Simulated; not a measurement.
# Al2H2 (singlet): from Hartree-Fock to the top rungs at distance Al1–H3 = 1.747 Å, 6-31G, part 2 of 2

Gaussian basis; 6-31G, core rule «outside noble gas», up to 10 orbitals frozen.

**9. CCSDTQ on RHF**

in.yaml reads:

```yaml
crystal:
  periodic: [false, false, false]
  atoms:
    - {symbol: Al, position_ang: [0.000000, -0.155298, 1.307042]}
    - {symbol: Al, position_ang: [0.000000, 0.151710, -1.309736]}
    - {symbol: H, position_ang: [0.000000, 1.241746, 2.355983]}
    - {symbol: H, position_ang: [0.000000, -1.145692, -2.283863]}
basis:
  gaussian: {orbitals: 6-31G}
magnetization: {spin_polarized: false}
correlation: {method: ccsdtq, electrons: outside_noble_gas}
```

Launch:

```console
dft run in.yaml --threads 1 --pin off --events-out ev --progress --plain --max-ram 2393MiB
```

The program printed:

```text
Functional definition: HF
  name "HF"
  cite "Fock, Z. Phys. 61, 126 (1930) doi:10.1007/BF01340294"
  parent pbe
  exchange = exact_x
  correlation = 0
612 factors; integrals over basis functions are off by at most 1.9e-7 eV
mean field evaluation 1: about -13193.1366 eV, gradient 7.5e0 eV
mean field evaluation 2: about -13193.1389 eV, gradient 7.6e0 eV
mean field evaluation 4: about -13193.6405 eV, gradient 6.0e-1 eV
mean field evaluation 8: about -13193.6458 eV, gradient 6.0e-4 eV
mean field evaluation 16: about -13193.6458 eV, gradient 1.6e-6 eV
mean field evaluation 32: about -13190.4356 eV, gradient 8.5e-2 eV
mean field -13193.64575811 eV, -484.8575386361 hartree, gradient 1.6e-6 eV, S^2 0.000000; 1 other end points of the search recorded, 0 dependent functions left out; unrestricted orbitals would lower it
determinant -13193.64575811 eV, -484.8575386361 hartree, with singles and doubles -13196.38982650 eV, -484.9583812895 hartree
determinant -13190.43567767 eV, -484.7395703561 hartree, with singles and doubles -13193.65505590 eV, -484.8578803239 hartree
10 core orbitals not correlated: weight in the atoms' cores, before any rotation towards them, 1.000 or more for the frozen orbitals, at most 0.000 for the correlated occupied ones
reference -13193.64575811 eV, -484.8575386361 hartree; 4, 4 occupied and 16, 16 virtual orbitals, 612 factors
second order -1.86036188 eV of doubles, -0.00000000 eV of singles
cycle   1  -2.37223322 eV  change   -5.1e-1 eV  update   9.8e-2
cycle   2  -2.79837655 eV  change   -4.3e-1 eV  update   5.5e-2
cycle   3  -2.83359398 eV  change   -3.5e-2 eV  update   2.0e-2
cycle   4  -2.84678182 eV  change   -1.3e-2 eV  update   1.1e-2
cycle   5  -2.85267488 eV  change   -5.9e-3 eV  update   4.4e-3
cycle   6  -2.85057730 eV  change    2.1e-3 eV  update   2.1e-3
cycle   7  -2.84933944 eV  change    1.2e-3 eV  update   8.8e-4
cycle   8  -2.84968681 eV  change   -3.5e-4 eV  update   4.6e-4
cycle   9  -2.85000064 eV  change   -3.1e-4 eV  update   2.3e-4
cycle  10  -2.84979626 eV  change    2.0e-4 eV  update   1.4e-4
cycle  11  -2.84983567 eV  change   -3.9e-5 eV  update   9.2e-5
cycle  12  -2.84981647 eV  change    1.9e-5 eV  update   5.1e-5
cycle  13  -2.84985174 eV  change   -3.5e-5 eV  update   2.8e-5
cycle  14  -2.84986431 eV  change   -1.3e-5 eV  update   1.2e-5
cycle  15  -2.84985909 eV  change    5.2e-6 eV  update   6.4e-6
cycle  16  -2.84985594 eV  change    3.1e-6 eV  update   3.0e-6
cycle  17  -2.84985469 eV  change    1.3e-6 eV  update   1.4e-6
cycle  18  -2.84985455 eV  change    1.3e-7 eV  update   8.8e-7
Total energy: -13196.49561266 eV, -484.9622688592 hartree
```

Wall time 8.5 s (1 thread of Arm Neoverse V1, shared host).

From the report: correlation -2.8499 eV; T1 0.031; largest double amplitude 0.26.

**10. CASSCF and MRCISD+Q, 2 electrons in 2 orbitals**

Changes to in.yaml since step 9:

```diff
@@ -9,3 +9,2 @@
   gaussian: {orbitals: 6-31G}
-magnetization: {spin_polarized: false}
-correlation: {method: ccsdtq, electrons: outside_noble_gas}
+correlation: {method: fic_mrcisd_q, electrons: outside_noble_gas, active_space: {window: {electrons: 2, orbitals: 2}}}
```

Same command.

The program printed:

```text
Functional definition: HF
  name "HF"
  cite "Fock, Z. Phys. 61, 126 (1930) doi:10.1007/BF01340294"
  parent pbe
  exchange = exact_x
  correlation = 0
340 factors; integrals over basis functions are off by at most 1.5e-4 eV
mean field evaluation 1: about -13193.1369 eV, gradient 7.6e0 eV
mean field evaluation 2: about -13193.1390 eV, gradient 7.6e0 eV
mean field evaluation 4: about -13193.6404 eV, gradient 6.0e-1 eV
mean field evaluation 8: about -13193.6457 eV, gradient 5.7e-4 eV
mean field -13193.64570056 eV, -484.8575365213 hartree, gradient 1.5e-6 eV, S^2 0.000000; 0 other end points of the search recorded, 0 dependent functions left out; unrestricted orbitals would lower it
reference -13193.64570056 eV, -484.8575365213 hartree; 14, 14 occupied and 16, 16 virtual orbitals, 340 factors
state -13194.32434057 eV, -484.8824760816 hartree
contracted CI cycle   1: correlation 0.00000000 eV, 0.0000000000 hartree, residual 8.00e0 eV
contracted CI cycle   2: correlation -1.89328784 eV, -0.0695770447 hartree, residual 1.47e0 eV
contracted CI cycle   3: correlation -1.98329851 eV, -0.0728848760 hartree, residual 4.78e-1 eV
contracted CI cycle   4: correlation -1.99157160 eV, -0.0731889064 hartree, residual 1.59e-1 eV
contracted CI cycle   5: correlation -1.99270302 eV, -0.0732304851 hartree, residual 7.36e-2 eV
contracted CI cycle   6: correlation -1.99297640 eV, -0.0732405316 hartree, residual 3.92e-2 eV
contracted CI cycle   7: correlation -1.99305567 eV, -0.0732434450 hartree, residual 2.11e-2 eV
contracted CI cycle   8: correlation -1.99307578 eV, -0.0732441840 hartree, residual 9.57e-3 eV
contracted CI cycle   9: correlation -1.99307932 eV, -0.0732443139 hartree, residual 3.70e-3 eV
contracted CI cycle  10: correlation -1.99307983 eV, -0.0732443328 hartree, residual 1.31e-3 eV
state -13194.32434057 eV, -484.8824760816 hartree; corrected -13196.48181561 eV, -484.9617618270 hartree
Total energy: -13196.48181561 eV, -484.9617618270 hartree
```

It took 0.57 s on 1 thread of Arm Neoverse V1, shared host.

From the report: 4 determinants; active occupations 1.79, 0.21.

**11. CASSCF and NEVPT2, 2 electrons in 2 orbitals**

Changes to in.yaml since step 10:

```diff
@@ -9,2 +9,2 @@
   gaussian: {orbitals: 6-31G}
-correlation: {method: fic_mrcisd_q, electrons: outside_noble_gas, active_space: {window: {electrons: 2, orbitals: 2}}}
+correlation: {method: sc_nevpt2, electrons: outside_noble_gas, active_space: {window: {electrons: 2, orbitals: 2}}}
```

Launched as before.

The program printed:

```text
Functional definition: HF
  name "HF"
  cite "Fock, Z. Phys. 61, 126 (1930) doi:10.1007/BF01340294"
  parent pbe
  exchange = exact_x
  correlation = 0
340 factors; integrals over basis functions are off by at most 1.5e-4 eV
mean field evaluation 1: about -13193.1369 eV, gradient 7.6e0 eV
mean field evaluation 2: about -13193.1390 eV, gradient 7.6e0 eV
mean field evaluation 4: about -13193.6404 eV, gradient 6.0e-1 eV
mean field evaluation 8: about -13193.6457 eV, gradient 5.7e-4 eV
mean field -13193.64570056 eV, -484.8575365213 hartree, gradient 1.5e-6 eV, S^2 0.000000; 0 other end points of the search recorded, 0 dependent functions left out; unrestricted orbitals would lower it
reference -13193.64570056 eV, -484.8575365213 hartree; 14, 14 occupied and 16, 16 virtual orbitals, 340 factors
state -13194.32434057 eV, -484.8824760816 hartree
state -13194.32434057 eV, -484.8824760816 hartree; corrected -13195.76186786 eV, -484.9353042351 hartree
Total energy: -13195.76186786 eV, -484.9353042351 hartree
```

Wall time 0.45 s (1 thread of Arm Neoverse V1, shared host).

From the report: 4 determinants; active occupations 1.79, 0.21.

**12. CASSCF and MRCISD+Q, 8 electrons in 10 orbitals**

Changes to in.yaml since step 11:

```diff
@@ -9,2 +9,2 @@
   gaussian: {orbitals: 6-31G}
-correlation: {method: sc_nevpt2, electrons: outside_noble_gas, active_space: {window: {electrons: 2, orbitals: 2}}}
+correlation: {method: fic_mrcisd_q, electrons: outside_noble_gas, active_space: {window: {electrons: 8, orbitals: 10}, shells: [{species: Al, l: s, shell: 3}, {species: Al, l: p, shell: 3}, {species: H, l: s, shell: 1}]}}
```

Same command.

The program printed:

```text
Functional definition: HF
  name "HF"
  cite "Fock, Z. Phys. 61, 126 (1930) doi:10.1007/BF01340294"
  parent pbe
  exchange = exact_x
  correlation = 0
612 factors; integrals over basis functions are off by at most 1.9e-7 eV
mean field evaluation 1: about -13193.1366 eV, gradient 7.5e0 eV
mean field evaluation 2: about -13193.1389 eV, gradient 7.6e0 eV
mean field evaluation 4: about -13193.6405 eV, gradient 6.0e-1 eV
mean field evaluation 8: about -13193.6458 eV, gradient 6.0e-4 eV
mean field -13193.64575811 eV, -484.8575386361 hartree, gradient 1.6e-6 eV, S^2 0.000000; 0 other end points of the search recorded, 0 dependent functions left out; unrestricted orbitals would lower it
reference -13193.64575811 eV, -484.8575386361 hartree; 14, 14 occupied and 16, 16 virtual orbitals, 612 factors
state -13195.95221979 eV, -484.9422995395 hartree
contracted CI cycle   1: correlation 0.00000000 eV, 0.0000000000 hartree, residual 4.12e0 eV
contracted CI cycle   2: correlation -0.49157830 eV, -0.0180651693 hartree, residual 1.15e0 eV
contracted CI cycle   3: correlation -0.52147848 eV, -0.0191639805 hartree, residual 3.28e-1 eV
contracted CI cycle   4: correlation -0.52358806 eV, -0.0192415062 hartree, residual 8.46e-2 eV
contracted CI cycle   5: correlation -0.52375733 eV, -0.0192477268 hartree, residual 2.13e-2 eV
contracted CI cycle   6: correlation -0.52376791 eV, -0.0192481158 hartree, residual 6.37e-3 eV
contracted CI cycle   7: correlation -0.52376877 eV, -0.0192481474 hartree, residual 1.74e-3 eV
contracted CI cycle   8: correlation -0.52376884 eV, -0.0192481497 hartree, residual 4.68e-4 eV
state -13195.95221979 eV, -484.9422995395 hartree; corrected -13196.48625958 eV, -484.9619251399 hartree
Total energy: -13196.48625958 eV, -484.9619251399 hartree
Checks for a lower state left out: starts, orbital_swaps
```

Run time: 7 s. Hardware: 1 thread of Arm Neoverse V1, shared host; peak memory 0.52 GiB.

From the report: 22,148 determinants; active occupations 1.97, 1.96, 1.95, 1.81, 0.16, 0.04, 0.04, 0.03, 0.02, 0.02.

**13. CASSCF and NEVPT2, 8 electrons in 10 orbitals**

in.yaml reads:

```yaml
crystal:
  periodic: [false, false, false]
  atoms:
    - {symbol: Al, position_ang: [0.000000, -0.155298, 1.307042]}
    - {symbol: Al, position_ang: [0.000000, 0.151710, -1.309736]}
    - {symbol: H, position_ang: [0.000000, 1.241746, 2.355983]}
    - {symbol: H, position_ang: [0.000000, -1.145692, -2.283863]}
basis:
  gaussian: {orbitals: 6-31G}
correlation: {method: sc_nevpt2, electrons: outside_noble_gas, active_space: {window: {electrons: 8, orbitals: 10}, shells: [{species: Al, l: s, shell: 3}, {species: Al, l: p, shell: 3}, {species: H, l: s, shell: 1}]}}
```

The command is unchanged.

The program printed:

```text
Functional definition: HF
  name "HF"
  cite "Fock, Z. Phys. 61, 126 (1930) doi:10.1007/BF01340294"
  parent pbe
  exchange = exact_x
  correlation = 0
612 factors; integrals over basis functions are off by at most 1.9e-7 eV
mean field evaluation 1: about -13193.1366 eV, gradient 7.5e0 eV
mean field evaluation 2: about -13193.1389 eV, gradient 7.6e0 eV
mean field evaluation 4: about -13193.6405 eV, gradient 6.0e-1 eV
mean field evaluation 8: about -13193.6458 eV, gradient 6.0e-4 eV
mean field -13193.64575811 eV, -484.8575386361 hartree, gradient 1.6e-6 eV, S^2 0.000000; 0 other end points of the search recorded, 0 dependent functions left out; unrestricted orbitals would lower it
reference -13193.64575811 eV, -484.8575386361 hartree; 14, 14 occupied and 16, 16 virtual orbitals, 612 factors
state -13195.95221979 eV, -484.9422995395 hartree
state -13195.95221979 eV, -484.9422995395 hartree; corrected -13196.32423078 eV, -484.9559706913 hartree
Total energy: -13196.32423078 eV, -484.9559706913 hartree
Checks for a lower state left out: starts, orbital_swaps
```

It took 4.2 s on 1 thread of Arm Neoverse V1, shared host.

From the report: 22,148 determinants; active occupations 1.97, 1.96, 1.95, 1.81, 0.16, 0.04, 0.04, 0.03, 0.02, 0.02.

**14. Full CI**

Changes to in.yaml since step 13:

```diff
@@ -9,2 +9,2 @@
   gaussian: {orbitals: 6-31G}
-correlation: {method: sc_nevpt2, electrons: outside_noble_gas, active_space: {window: {electrons: 8, orbitals: 10}, shells: [{species: Al, l: s, shell: 3}, {species: Al, l: p, shell: 3}, {species: H, l: s, shell: 1}]}}
+correlation: {method: fci, electrons: outside_noble_gas}
```

The command is unchanged.

The program printed:

```text
Functional definition: HF
  name "HF"
  cite "Fock, Z. Phys. 61, 126 (1930) doi:10.1007/BF01340294"
  parent pbe
  exchange = exact_x
  correlation = 0
612 factors; integrals over basis functions are off by at most 1.9e-7 eV
mean field evaluation 1: about -13193.1366 eV, gradient 7.5e0 eV
mean field evaluation 2: about -13193.1389 eV, gradient 7.6e0 eV
mean field evaluation 4: about -13193.6405 eV, gradient 6.0e-1 eV
mean field evaluation 8: about -13193.6458 eV, gradient 6.0e-4 eV
mean field -13193.64575811 eV, -484.8575386361 hartree, gradient 1.6e-6 eV, S^2 0.000000; 0 other end points of the search recorded, 0 dependent functions left out; unrestricted orbitals would lower it
mean field evaluation 16: about -13193.9277 eV, gradient 2.1e-1 eV
10 core orbitals not correlated: weight in the atoms' cores, before any rotation towards them, 1.000 or more for the frozen orbitals, at most 0.000 for the correlated occupied ones
reference -13193.64575811 eV, -484.8575386361 hartree; 4, 4 occupied and 16, 16 virtual orbitals, 612 factors
state -13196.49586923 eV, -484.9622782881 hartree
Total energy: -13196.49586923 eV, -484.9622782881 hartree
```

Run time: 67 s. Hardware: 1 thread of Arm Neoverse V1, shared host; peak memory 1.1 GiB.

From the report: 11,765,097 determinants, symmetry A'.

**15. How many determinants matter**

Natural occupations of the FCI state about the gap (report; correlated orbitals 1 to 10): 1.963, 1.957, 1.940, 1.795, 0.164, 0.045, 0.040, 0.027, 0.022, 0.020. The count of effectively unpaired electrons, Σ n²(2 − n)², is 0.27; a single determinant of this spin has 0.

**16. The ladder**

The yardstick is full CI for this spin, exact in this basis with these frozen cores. Rows without a time come out of other runs: HF, MP2 and CCSD of CCSD(T), CCSDT of CCSDT(Q), CASSCF and MRCISD of the multireference runs.

Differences are taken before rounding.

```tsv
method	energy from the lowest RHF (meV)	from FCI (meV)	time
RHF	0.0	+2850.2	
UHF	-287.1	+2563.0	
RMP2	-1860.3	+989.8	
UMP2	-1747.6	+1102.6	
CISD	-2535.9	+314.3	0.45 s
RCCSD	-2743.0	+107.1	
UCCSD	-2707.3	+142.9	
RCCSD(T)	-2813.5	+36.6	0.39 s
UCCSD(T)	-2792.4	+57.7	1.8 s
BCCD(T)	-2811.1	+39.1	0.45 s
RCCSDT	-2841.8	+8.4	
UCCSDT	-2839.8	+10.4	
RCCSDT(Q)	-2848.3	+1.9	0.96 s
UCCSDT(Q)	-2848.2	+1.9	4.3 s
RCCSDTQ	-2849.9	+0.3	8.5 s
CASSCF pair	-678.6	+2171.5	
NEVPT2 pair	-2116.2	+734.0	0.45 s
MRCISD pair	-2671.7	+178.4	
MRCISD+Q pair	-2836.1	+14.1	0.57 s
CASSCF valence	-2306.5	+543.6	
NEVPT2 valence	-2678.5	+171.6	4.2 s
MRCISD valence	-2830.3	+19.9	
MRCISD+Q valence	-2840.6	+9.6	7 s
FCI	-2850.2	0	67 s
```

Among the levels timed on like hardware and quicker than the yardstick, those that no quicker one beats, quickest first: RCCSD(T) (0.39 s, +36.6 meV); MRCISD+Q pair (0.57 s, +14.1 meV); RCCSDT(Q) (0.96 s, +1.9 meV); RCCSDTQ (8.5 s, +0.3 meV). 

**17. Summary of results**

The summary covers parts 1 to 2.

```
                         quantity                                                                                                              value
         FCI below the RHF energy                                                                                                         -2.8502 eV
                    RMP2 from FCI                                                                                                         +989.8 meV
                    UMP2 from FCI                                                                                                        +1102.6 meV
                   RCCSD from FCI                                                                                                         +107.1 meV
                RCCSD(T) from FCI                                                                                                          +36.6 meV
                UCCSD(T) from FCI                                                                                                          +57.7 meV
               RCCSDT(Q) from FCI                                                                                                           +1.9 meV
               UCCSDT(Q) from FCI                                                                                                           +1.9 meV
             NEVPT2 pair from FCI                                                                                                         +734.0 meV
           MRCISD+Q pair from FCI                                                                                                          +14.1 meV
          NEVPT2 valence from FCI                                                                                                         +171.6 meV
levels within 1 kcal/mol (43 meV)  RCCSD(T), BCCD(T), RCCSDT, UCCSDT, RCCSDT(Q), UCCSDT(Q), RCCSDTQ, MRCISD+Q pair, MRCISD valence, MRCISD+Q valence
                    T1 diagnostic                                                                                                              0.030
   effectively unpaired electrons                                                                                                               0.27
```

In words: RCCSD(T) misses by +36.6 meV, 1.3 % of the correlation energy. CCSD(T) misses by +36.6 meV on the restricted determinant and by +57.7 meV on the unrestricted one; the two need not hold the same state or core. The occupations show some static correlation. Of the multireference levels listed MRCISD+Q valence comes nearest in total energy (+9.6 meV), which doesn't show that its space is the better one. These misses are within one basis, not against nature.
